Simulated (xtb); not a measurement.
xtb input (GFN2-xTB):

```bash
xtb mol.xyz --gfn 2 --sp --chrg 1 --uhf 1
```
mol.xyz:
```
6

C      0.01118773     0.75889942    -0.01238914
C      1.30488840     1.02329449     0.00343307
Cl    -0.63700773    -0.85323169     0.00417952
H     -0.75905041     1.51625302    -0.03695357
H      2.05291747     0.24314247     0.02802818
H      1.63880765     2.05237986    -0.00839007
```

Output:

```
-----------------------------------------------------------
     |                   =====================                   |
     |                           x T B                           |
     |                   =====================                   |
     |                         S. Grimme                         |
     |          Mulliken Center for Theoretical Chemistry        |
     |                    University of Bonn                     |
      -----------------------------------------------------------

   xtb is free software: you can redistribute it and/or modify it under
   the terms of the GNU Lesser General Public License as published by
   the Free Software Foundation, either version 3 of the License, or
   (at your option) any later version.

   xtb is distributed in the hope that it will be useful,
   but WITHOUT ANY WARRANTY; without even the implied warranty of
   MERCHANTABILITY or FITNESS FOR A PARTICULAR PURPOSE.  See the
   GNU Lesser General Public License for more details.

   Cite this work as:
   * C. Bannwarth, E. Caldeweyher, S. Ehlert, A. Hansen, P. Pracht,
     J. Seibert, S. Spicher, S. Grimme, WIREs Comput. Mol. Sci., 2020, 11,
     e01493. DOI: 10.1002/wcms.1493

   for GFN2-xTB:
   * C. Bannwarth, S. Ehlert and S. Grimme., J. Chem. Theory Comput., 2019,
     15, 1652-1671. DOI: 10.1021/acs.jctc.8b01176
   for GFN1-xTB:
   * S. Grimme, C. Bannwarth, P. Shushkov, J. Chem. Theory Comput., 2017,
     13, 1989-2009. DOI: 10.1021/acs.jctc.7b00118
   for GFN0-xTB:
   * P. Pracht, E. Caldeweyher, S. Ehlert, S. Grimme, ChemRxiv, 2019, preprint.
     DOI: 10.26434/chemrxiv.8326202.v1
   for GFN-FF:
   * S. Spicher and S. Grimme, Angew. Chem. Int. Ed., 2020, 59, 15665-15673.
     DOI: 10.1002/anie.202004239

   for ALPB and GBSA implicit solvation:
   * S. Ehlert, M. Stahn, S. Spicher, S. Grimme, J. Chem. Theory Comput.,
     2021, 17, 4250-4261. DOI: 10.1021/acs.jctc.1c00471

   for ddCOSMO and CPCM-X implicit solvation:
   * M. Stahn, S. Ehlert, S. Grimme, J. Phys. Chem. A,
     2023, XX, XXXX-XXXX. DOI: 10.1021/acs.jpca.3c04382

   for DFT-D4:
   * E. Caldeweyher, C. Bannwarth and S. Grimme, J. Chem. Phys., 2017,
     147, 034112. DOI: 10.1063/1.4993215
   * E. Caldeweyher, S. Ehlert, A. Hansen, H. Neugebauer, S. Spicher,
     C. Bannwarth and S. Grimme, J. Chem. Phys., 2019, 150, 154122.
     DOI: 10.1063/1.5090222
   * E. Caldeweyher, J.-M. Mewes, S. Ehlert and S. Grimme, Phys. Chem. Chem. Phys.
     2020, 22, 8499-8512. DOI: 10.1039/D0CP00502A

   for sTDA-xTB:
   * S. Grimme and C. Bannwarth, J. Chem. Phys., 2016, 145, 054103.
     DOI: 10.1063/1.4959605

   in the mass-spec context:
   * V. Asgeirsson, C. Bauer and S. Grimme, Chem. Sci., 2017, 8, 4879.
[...]
                  HL-Gap            0.1811127 Eh            4.9283 eV
             Fermi-level           -0.6375889 Eh          -17.3497 eV

 SCC (total)                   0 d,  0 h,  0 min,  0.008 sec
 SCC setup                      ...        0 min,  0.000 sec (  1.483%)
 Dispersion                     ...        0 min,  0.000 sec (  0.654%)
 classical contributions        ...        0 min,  0.000 sec (  0.282%)
 integral evaluation            ...        0 min,  0.001 sec ( 16.913%)
 iterations                     ...        0 min,  0.005 sec ( 58.568%)
 molecular gradient             ...        0 min,  0.002 sec ( 20.195%)
 printout                       ...        0 min,  0.000 sec (  1.651%)

         :::::::::::::::::::::::::::::::::::::::::::::::::::::
         ::                     SUMMARY                     ::
         :::::::::::::::::::::::::::::::::::::::::::::::::::::
         :: total energy              -9.779343112511 Eh    ::
         :: gradient norm              0.067407517396 Eh/a0 ::
         :: HOMO-LUMO gap              4.928327618849 eV    ::
         ::.................................................::
         :: SCC energy                -9.890831949746 Eh    ::
         :: -> isotropic ES            0.122915759970 Eh    ::
         :: -> anisotropic ES         -0.019648072579 Eh    ::
         :: -> anisotropic XC          0.005096062460 Eh    ::
         :: -> dispersion             -0.001924756046 Eh    ::
         :: repulsion energy           0.111488837235 Eh    ::
         :: add. restraining           0.000000000000 Eh    ::
         :: total charge               1.000000000005 e     ::
         :::::::::::::::::::::::::::::::::::::::::::::::::::::

           -------------------------------------------------
          |                Property Printout                |
           -------------------------------------------------

    * Orbital Energies and Occupations

         #    Occupation            Energy/Eh            Energy/eV
      -------------------------------------------------------------
         1        2.0000           -1.2969543             -35.2919
         2        2.0000           -0.9085400             -24.7226
         3        2.0000           -0.8300225             -22.5861
         4        2.0000           -0.7943012             -21.6140
         5        2.0000           -0.7611796             -20.7128
         6        2.0000           -0.7516506             -20.4535
         7        2.0000           -0.7094933             -19.3063
         8        1.9839           -0.6887259             -18.7412
         9        1.0161           -0.6809141             -18.5286 (HOMO)
        10                         -0.4998014             -13.6003 (LUMO)
Note: The following floating-point exceptions are signalling: IEEE_UNDERFLOW_FLAG IEEE_DENORMAL
normal termination of xtb
        11                         -0.3974001             -10.8138
        12                         -0.2528457              -6.8803
        13                         -0.2510185              -6.8306
        14                         -0.2509720              -6.8293
        15                         -0.2410175              -6.5584
        16                         -0.1333755              -3.6293
        17                         -0.1086784              -2.9573
        18                         -0.0493511              -1.3429
        19                          0.1418413               3.8597
        20                          0.3150371               8.5726
      -------------------------------------------------------------
                  HL-Gap            0.1811127 Eh            4.9283 eV
             Fermi-level           -0.6375889 Eh          -17.3497 eV

     #   Z          covCN         q      C6AA      α(0)
     1   6 C        2.797     0.092    25.932     8.342
     2   6 C        2.868     0.002    27.981     8.671
     3  17 Cl       0.927     0.323    90.030    14.516
     4   1 H        0.926     0.193     1.137     1.667
     5   1 H        0.926     0.188     1.159     1.684
     6   1 H        0.925     0.202     1.089     1.632

 Mol. C6AA /au·bohr⁶  :        531.294679
 Mol. C8AA /au·bohr⁸  :      16426.221988
 Mol. α(0) /au        :         36.512120

Wiberg/Mayer (AO) data.
largest (>0.10) Wiberg bond orders for each atom

 ---------------------------------------------------------------------------
     #   Z sym  total        # sym  WBO       # sym  WBO       # sym  WBO
 ---------------------------------------------------------------------------
     1   6 C    3.851 --     2 C    1.648     3 Cl   1.268     4 H    0.928
     2   6 C    3.713 --     1 C    1.648     5 H    0.938     6 H    0.927
                             3 Cl   0.200
     3  17 Cl   1.505 --     1 C    1.268     2 C    0.200
     4   1 H    0.960 --     1 C    0.928
     5   1 H    0.963 --     2 C    0.938
     6   1 H    0.959 --     2 C    0.927
 ---------------------------------------------------------------------------

Topologies differ in total number of bonds
Writing topology from bond orders to xtbtopo.mol

molecular dipole:
                 x           y           z       tot (Debye)
 q only:        0.698       1.037      -0.006
   full:        0.412       0.556      -0.003       1.760
molecular quadrupole (traceless):
                xx          xy          yy          xz          yz          zz
 q only:        2.799       3.910       2.870       0.068      -0.080      -5.669
  q+dip:        3.292       4.270       4.163       0.097      -0.126      -7.456
   full:        1.990       4.698       3.579       0.040      -0.078      -5.570

           -------------------------------------------------
          | TOTAL ENERGY               -9.779343112511 Eh   |
          | GRADIENT NORM               0.067407517396 Eh/α |
          | HOMO-LUMO GAP               4.928327618849 eV   |
           -------------------------------------------------

------------------------------------------------------------------------
------------------------------------------------------------------------
 total:
 SCF:
```
